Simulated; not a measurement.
# H₂F (doublet): one geometry, many settings at distance H1–H2 along a hydrogen transfer = 0.955 Å

Aim: run H₂F (doublet) at one geometry under a spread of methods and options, and see what each costs and gives.

Computed with an electronic-structure code, Gaussian basis. Level: the settings change from run to run.

4 further runs of the same task are left out: 4 that didn't finish.

## Step 1: The geometry

The geometry derives from fragments relaxed apart (PBE0/def2-TZVP) and kept rigid, so it is no stationary point. A hydrogen atom is moved between rigid fragments.

3 atoms, charge 0, spin multiplicity 2.

Atoms are counted from 1 here; the program's logs count them from 0.

No contacts short enough for the rule that draws bonds.

## Step 2: CCSD(T) on UHF/cc-pVDZ

The input, in.yaml:

```yaml
crystal:
  periodic: [false, false, false]
  atoms:
    - {symbol: H, position_ang: [0.000000, 0.000000, -1.030333]}
    - {symbol: H, position_ang: [0.000000, 0.000000, -0.075333]}
    - {symbol: F, position_ang: [0.000000, 0.000000, 1.105667]}
basis:
  gaussian: {orbitals: cc-pVDZ}
magnetization: {spin_polarized: true, initial_magnetization: 1}
correlation: {method: ccsd_t, electrons: outside_noble_gas}
output: {forces: true}
```

The run is started by

```
> dft run in.yaml --threads 1 --pin off --events-out ev --progress --plain --max-ram 2393MiB
```

Log, cut to the lines that bear on the results:

```text
Functional definition: HF
  name "HF"
  cite "Fock, Z. Phys. 61, 126 (1930) doi:10.1007/BF01340294"
  parent pbe
[...]
215 factors; integrals over basis functions are off by at most 1.4e-3 eV
[...]
mean field -2733.89191907 eV, -100.4686749272 hartree, gradient 2.1e-6 eV, S^2 0.807934; 5 other end points of the search recorded, 0 dependent functions left out
determinant -2733.89191907 eV, -100.4686749272 hartree, with singles and doubles -2739.80785982 eV, -100.6860817400 hartree
determinant -2732.20858660 eV, -100.4068135999 hartree, with singles and doubles -2737.49666351 eV, -100.6011468420 hartree
1 core orbitals not correlated: weight in the atoms' cores, before any rotation towards them, 1.000 or more for the frozen orbitals, at most 0.000 for the correlated occupied ones
reference -2733.89191907 eV, -100.4686749272 hartree; 5, 4 occupied and 18, 19 virtual orbitals, 215 factors
second order -5.47607531 eV of doubles, -0.00000000 eV of singles
cycle   1  -5.91596793 eV  change   -2.7e-5 eV  update   1.0e-3
[...]
cycle   8  -5.91671403 eV  change   -4.0e-7 eV  update   7.7e-7
perturbative correction -0.07055880 eV, -0.0025929880 hartree
[...]
Total energy: -2739.87919189 eV, -100.6887031453 hartree
Atom 0 at     0.000000     0.000000    -1.030333 Å, force    -0.000000     0.000000    -0.097406 eV/Å
Atom 1 at     0.000000     0.000000    -0.075333 Å, force    -0.000000    -0.000000     2.554380 eV/Å
Atom 2 at     0.000000     0.000000     1.105667 Å, force     0.000000     0.000000    -2.456974 eV/Å
Dipole moment:     0.000000    -0.000000    -0.390843 e Å
```

Run time: 0.81 s. Hardware: 1 thread of Arm Neoverse V1, shared host.

From the report: ⟨S²⟩ of the determinant 0.808 (pure doublet: 0.75); correlation -5.9873 eV; T1 0.023; largest double amplitude 0.06.

## Step 3: CCSD on ROHF/STO-3G

The input, in.yaml:

```yaml
crystal:
  periodic: [false, false, false]
  atoms:
    - {symbol: H, position_ang: [0.000000, 0.000000, -1.030333]}
    - {symbol: H, position_ang: [0.000000, 0.000000, -0.075333]}
    - {symbol: F, position_ang: [0.000000, 0.000000, 1.105667]}
basis:
  gaussian: {orbitals: STO-3G}
magnetization: {spin_polarized: false, initial_magnetization: 1}
correlation: {method: ccsd, electrons: valence}
scf: {omitted_lower_state_checks: [cluster_reference]}
output: {forces: true}
```

The command is unchanged.

Log, cut to the lines that bear on the results:

```text
Functional definition: HF
  name "HF"
  cite "Fock, Z. Phys. 61, 126 (1930) doi:10.1007/BF01340294"
  parent pbe
[...]
89 factors; integrals over basis functions are off by at most 5.5e-6 eV
[...]
mean field -2694.57589393 eV, -99.0238376528 hartree, gradient 2.4e-6 eV, S^2 0.750000; 7 other end points of the search recorded, 0 dependent functions left out
1 core orbitals not correlated: weight in the atoms' cores, before any rotation towards them, 1.000 or more for the frozen orbitals, at most 0.000 for the correlated occupied ones
reference -2694.57589393 eV, -99.0238376528 hartree; 5, 4 occupied and 1, 2 virtual orbitals, 89 factors
second order -0.57728624 eV of doubles, -0.13664399 eV of singles
cycle   1  -1.00203413 eV  change   -2.8e-1 eV  update   5.3e-2
[...]
cycle  11  -1.26682810 eV  change    6.1e-8 eV  update   5.6e-8
[...]
Total energy: -2695.84272203 eV, -99.0703927269 hartree
Atom 0 at     0.000000     0.000000    -1.030333 Å, force     0.000000    -0.000000     2.061711 eV/Å
Atom 1 at     0.000000     0.000000    -0.075333 Å, force     0.000000     0.000000    -3.583335 eV/Å
Atom 2 at     0.000000     0.000000     1.105667 Å, force     0.000000     0.000000     1.521624 eV/Å
Dipole moment:    -0.000000     0.000000    -0.038640 e Å
Checks for a lower state left out: cluster_reference
```

Wall time 0.15 s (1 thread of Arm Neoverse V1, shared host).

From the report: correlation -1.2668 eV; T1 0.037; largest double amplitude 0.15.

## Step 4: CCSDT on UHF/6-31G*

The input, in.yaml:

```yaml
crystal:
  periodic: [false, false, false]
  atoms:
    - {symbol: H, position_ang: [0.000000, 0.000000, -1.030333]}
    - {symbol: H, position_ang: [0.000000, 0.000000, -0.075333]}
    - {symbol: F, position_ang: [0.000000, 0.000000, 1.105667]}
basis:
  gaussian: {orbitals: "6-31G*"}
magnetization: {spin_polarized: true, initial_magnetization: 1}
correlation: {method: ccsdt, electrons: all}
accuracy: high
```

Same command.

Log, cut to the lines that bear on the results:

```text
Functional definition: HF
  name "HF"
  cite "Fock, Z. Phys. 61, 126 (1930) doi:10.1007/BF01340294"
  parent pbe
[...]
297 factors; integrals over basis functions are off by at most 3.8e-9 eV
[...]
mean field -2733.43814106 eV, -100.4519988932 hartree, gradient 7.1e-8 eV, S^2 0.812224; 5 other end points of the search recorded, 0 dependent functions left out
determinant -2733.43814106 eV, -100.4519988932 hartree, with singles and doubles -2738.66093277 eV, -100.6439329481 hartree
determinant -2731.79133865 eV, -100.3914800205 hartree, with singles and doubles -2736.19811473 eV, -100.5534260545 hartree
reference -2733.43814106 eV, -100.4519988932 hartree; 6, 5 occupied and 13, 14 virtual orbitals, 297 factors
second order -4.79068127 eV of doubles, -0.00000000 eV of singles
cycle   1  -4.93599505 eV  change   -1.5e-1 eV  update   6.0e-2
[...]
cycle  21  -5.29473304 eV  change   4.0e-10 eV  update  9.6e-10
Total energy: -2738.73287411 eV, -100.6465767436 hartree
```

Wall time 2.1 s (1 thread of Arm Neoverse V1, shared host).

From the report: ⟨S²⟩ of the determinant 0.812 (pure doublet: 0.75); correlation -5.2947 eV; T1 0.025; largest double amplitude 0.09.

## Step 5: CCSD(T) on UHF/def2-SVP

Edit in.yaml of step 4 so:

```diff
@@ -7,5 +7,5 @@
 basis:
-  gaussian: {orbitals: "6-31G*"}
+  gaussian: {orbitals: def2-SVP}
 magnetization: {spin_polarized: true, initial_magnetization: 1}
-correlation: {method: ccsdt, electrons: all}
-accuracy: high
+correlation: {method: ccsd_t, electrons: valence}
+scf: {lower_state_search: off}
```

The command is unchanged.

Log, cut to the lines that bear on the results:

```text
Functional definition: HF
  name "HF"
  cite "Fock, Z. Phys. 61, 126 (1930) doi:10.1007/BF01340294"
  parent pbe
[...]
234 factors; integrals over basis functions are off by at most 1.4e-3 eV
[...]
mean field -2731.45380554 eV, -100.3790759076 hartree, gradient 1.9e-6 eV, S^2 0.806570; 0 other end points of the search recorded, 0 dependent functions left out
1 core orbitals not correlated: weight in the atoms' cores, before any rotation towards them, 1.000 or more for the frozen orbitals, at most 0.000 for the correlated occupied ones
reference -2731.45380554 eV, -100.3790759076 hartree; 5, 4 occupied and 18, 19 virtual orbitals, 234 factors
second order -5.44007839 eV of doubles, -0.00000000 eV of singles
cycle   1  -5.61302888 eV  change   -1.7e-1 eV  update   5.4e-2
[...]
cycle  11  -5.87295652 eV  change   -1.7e-7 eV  update   2.7e-6
perturbative correction -0.06809190 eV, -0.0025023311 hartree
Total energy: -2737.39485395 eV, -100.5974054099 hartree
Checks for a lower state left out: stability, starts, cluster_reference, orbital_swaps, neighbouring_geometries, increment
```

Wall time 0.33 s (1 thread of Arm Neoverse V1, shared host).

From the report: ⟨S²⟩ of the determinant 0.807 (pure doublet: 0.75); correlation -5.9410 eV; T1 0.023; largest double amplitude 0.06.

## Step 6: BCCD(T) on ROHF/def2-mTZVP

The input, in.yaml:

```yaml
crystal:
  periodic: [false, false, false]
  atoms:
    - {symbol: H, position_ang: [0.000000, 0.000000, -1.030333]}
    - {symbol: H, position_ang: [0.000000, 0.000000, -0.075333]}
    - {symbol: F, position_ang: [0.000000, 0.000000, 1.105667]}
basis:
  gaussian: {orbitals: def2-mTZVP, fitting: {mean_field: def2-universal-jkfit}}
magnetization: {spin_polarized: false, initial_magnetization: 1}
correlation: {method: bccd_t, electrons: outside_noble_gas}
```

The command is unchanged.

Log, cut to the lines that bear on the results:

```text
Functional definition: HF
  name "HF"
  cite "Fock, Z. Phys. 61, 126 (1930) doi:10.1007/BF01340294"
  parent pbe
[...]
113 factors; integrals over basis functions are off by at most 1.6e0 eV
[...]
mean field -2734.40776484 eV, -100.4876319097 hartree, gradient 5.1e-6 eV, S^2 0.750000; 5 other end points of the search recorded, 0 dependent functions left out
[...]
determinant -2734.40776484 eV, -100.4876319097 hartree, with singles and doubles -2740.74265382 eV, -100.7204347858 hartree
determinant -2732.96923901 eV, -100.4347670607 hartree, with singles and doubles -2738.04744803 eV, -100.6213877998 hartree
1 core orbitals not correlated: weight in the atoms' cores, before any rotation towards them, 1.000 or more for the frozen orbitals, at most 0.000 for the correlated occupied ones
reference -2734.40776484 eV, -100.4876319097 hartree; 5, 4 occupied and 19, 20 virtual orbitals, 113 factors
second order -6.12683340 eV of doubles, -0.14957284 eV of singles
cycle   1  -6.33276613 eV  change    2.1e-3 eV  update   1.3e-2
[...]
cycle   9  -6.32739170 eV  change   -4.8e-6 eV  update   7.7e-6
perturbative correction -0.14631255 eV, -0.0053768869 hartree
Total energy: -2740.88146909 eV, -100.7255361528 hartree
```

It took 0.72 s on 1 thread of Arm Neoverse V1, shared host.

From the report: correlation -6.4737 eV; largest double amplitude 0.07.

## Step 7: CCSD on ROHF/aug-cc-pVDZ

The input, in.yaml:

```yaml
crystal:
  periodic: [false, false, false]
  atoms:
    - {symbol: H, position_ang: [0.000000, 0.000000, -1.030333]}
    - {symbol: H, position_ang: [0.000000, 0.000000, -0.075333]}
    - {symbol: F, position_ang: [0.000000, 0.000000, 1.105667]}
basis:
  gaussian: {orbitals: aug-cc-pVDZ, fitting: {mean_field: def2-universal-jkfit}}
magnetization: {spin_polarized: false, initial_magnetization: 1}
correlation: {method: ccsd, electrons: outside_noble_gas, diis_vectors: 1}
accuracy: high
```

Launched as before.

Log, cut to the lines that bear on the results:

```text
Functional definition: HF
  name "HF"
  cite "Fock, Z. Phys. 61, 126 (1930) doi:10.1007/BF01340294"
  parent pbe
[...]
113 factors; integrals over basis functions are off by at most 3.6e-1 eV
[...]
mean field -2733.82094347 eV, -100.4660666221 hartree, gradient 2.7e-8 eV, S^2 0.750000; 5 other end points of the search recorded, 0 dependent functions left out
[...]
determinant -2733.82094347 eV, -100.4660666221 hartree, with singles and doubles -2740.74237199 eV, -100.7204244287 hartree
determinant -2732.23063789 eV, -100.4076239700 hartree, with singles and doubles -2738.05670050 eV, -100.6217278217 hartree
1 core orbitals not correlated: weight in the atoms' cores, before any rotation towards them, 1.000 or more for the frozen orbitals, at most 0.000 for the correlated occupied ones
reference -2733.82094347 eV, -100.4660666221 hartree; 5, 4 occupied and 35, 36 virtual orbitals, 113 factors
second order -6.67781511 eV of doubles, -0.12745824 eV of singles
cycle   1  -6.90407740 eV  change   -2.0e-1 eV  update   2.3e-2
[...]
cycle  36  -6.93008914 eV  change  -3.5e-10 eV  update  4.6e-10
Total energy: -2740.75103261 eV, -100.7207427006 hartree
```

Wall time 0.93 s (1 thread of Arm Neoverse V1, shared host).

From the report: correlation -6.9301 eV; T1 0.031; largest double amplitude 0.05.

## Step 8: CCSD on UHF/pcseg-2

The input, in.yaml:

```yaml
crystal:
  periodic: [false, false, false]
  atoms:
    - {symbol: H, position_ang: [0.000000, 0.000000, -1.030333]}
    - {symbol: H, position_ang: [0.000000, 0.000000, -0.075333]}
    - {symbol: F, position_ang: [0.000000, 0.000000, 1.105667]}
basis:
  gaussian: {orbitals: pcseg-2, fitting: {mean_field: def2-universal-jkfit}}
magnetization: {spin_polarized: true, initial_magnetization: 1}
correlation: {method: ccsd, electrons: outside_noble_gas}
```

The command is unchanged.

Log, cut to the lines that bear on the results:

```text
Functional definition: HF
  name "HF"
  cite "Fock, Z. Phys. 61, 126 (1930) doi:10.1007/BF01340294"
  parent pbe
[...]
113 factors; integrals over basis functions are off by at most 1.2e0 eV
[...]
mean field -2734.93943390 eV, -100.5071703873 hartree, gradient 1.5e-6 eV, S^2 0.806487; 5 other end points of the search recorded, 0 dependent functions left out
determinant -2734.93943390 eV, -100.5071703873 hartree, with singles and doubles -2742.55527933 eV, -100.7870475446 hartree
determinant -2733.13867213 eV, -100.4409936130 hartree, with singles and doubles -2739.93822624 eV, -100.6908726174 hartree
1 core orbitals not correlated: weight in the atoms' cores, before any rotation towards them, 1.000 or more for the frozen orbitals, at most 0.000 for the correlated occupied ones
reference -2734.93943390 eV, -100.5071703873 hartree; 5, 4 occupied and 52, 53 virtual orbitals, 113 factors
second order -7.24521197 eV of doubles, -0.00000000 eV of singles
cycle   1  -7.60715626 eV  change   -9.2e-1 eV  update   1.6e-2
[...]
cycle  10  -7.63099814 eV  change    6.1e-6 eV  update   2.7e-6
Total energy: -2742.57043204 eV, -100.7876043964 hartree
```

Wall time 1.1 s (1 thread of Arm Neoverse V1, shared host).

From the report: ⟨S²⟩ of the determinant 0.806 (pure doublet: 0.75); correlation -7.6310 eV; T1 0.026; largest double amplitude 0.07.

## Step 9: CCSDT(Q) on ROHF/6-31++G**

The input, in.yaml:

```yaml
crystal:
  periodic: [false, false, false]
  atoms:
    - {symbol: H, position_ang: [0.000000, 0.000000, -1.030333]}
    - {symbol: H, position_ang: [0.000000, 0.000000, -0.075333]}
    - {symbol: F, position_ang: [0.000000, 0.000000, 1.105667]}
basis:
  gaussian: {orbitals: "6-31++G**"}
magnetization: {spin_polarized: false, initial_magnetization: 1}
correlation: {method: ccsdt_q, electrons: valence}
output: {forces: true}
```

Same command.

Log, cut to the lines that bear on the results:

```text
Functional definition: HF
  name "HF"
  cite "Fock, Z. Phys. 61, 126 (1930) doi:10.1007/BF01340294"
  parent pbe
[...]
452 factors; integrals over basis functions are off by at most 1.8e-7 eV
[...]
mean field -2733.52449747 eV, -100.4551724324 hartree, gradient 1.9e-6 eV, S^2 0.750000; 5 other end points of the search recorded, 0 dependent functions left out
[...]
determinant -2733.52449747 eV, -100.4551724324 hartree, with singles and doubles -2739.54642706 eV, -100.6764742634 hartree
determinant -2732.01721806 eV, -100.3997809359 hartree, with singles and doubles -2736.87793812 eV, -100.5784091036 hartree
1 core orbitals not correlated: weight in the atoms' cores, before any rotation towards them, 1.000 or more for the frozen orbitals, at most 0.000 for the correlated occupied ones
reference -2733.52449747 eV, -100.4551724324 hartree; 5, 4 occupied and 25, 26 virtual orbitals, 452 factors
second order -5.81364328 eV of doubles, -0.13642936 eV of singles
cycle   1  -5.77612047 eV  change    1.8e-1 eV  update   8.3e-2
[...]
cycle  15  -6.16119443 eV  change    8.2e-7 eV  update   5.6e-7
perturbative correction -0.01165467 eV, -0.0004283012 hartree
[...]
Total energy: -2739.69734657 eV, -100.6820204528 hartree
Atom 0 at     0.000000     0.000000    -1.030333 Å, force    -0.000000     0.000000    -0.192647 eV/Å
Atom 1 at     0.000000     0.000000    -0.075333 Å, force    -0.000000     0.000000     2.869348 eV/Å
Atom 2 at     0.000000     0.000000     1.105667 Å, force     0.000000    -0.000000    -2.676701 eV/Å
Dipole moment:    -0.000000    -0.000000    -0.495407 e Å
```

Run time: 62 s. Hardware: 1 thread of Arm Neoverse V1, shared host; peak memory 0.72 GiB.

From the report: correlation -6.1728 eV; T1 0.029; largest double amplitude 0.07.

## Step 10: The runs in one table

```csv
level,correlated,functions,energy (eV),time
CCSD(T) on UHF/cc-pVDZ,outside noble gas,24,-2739.8792,0.81 s
CCSD on ROHF/STO-3G,valence,7,-2695.8427,0.15 s
CCSDT on UHF/6-31G*,all,19,-2738.7329,2.1 s
CCSD(T) on UHF/def2-SVP,valence,24,-2737.3949,0.33 s
BCCD(T) on ROHF/def2-mTZVP,outside noble gas,25,-2740.8815,0.72 s
CCSD on ROHF/aug-cc-pVDZ,outside noble gas,41,-2740.7510,0.93 s
CCSD on UHF/pcseg-2,outside noble gas,58,-2742.5704,1.1 s
CCSDT(Q) on ROHF/6-31++G**,valence,31,-2739.6973,62 s
```

## Step 11: Results

| quantity | value |
| --- | --- |
| runs | 8 |
| quickest | CCSD on ROHF/STO-3G, 0.15 s |
| slowest | CCSDT(Q) on ROHF/6-31++G**, 62 s |

Total energies in different bases, with other cores or another treatment of relativity can't be set against each other. CCSDT(Q) on ROHF/6-31++G** took 410 times as long as CCSD on ROHF/STO-3G; the jobs differ in more than the method.
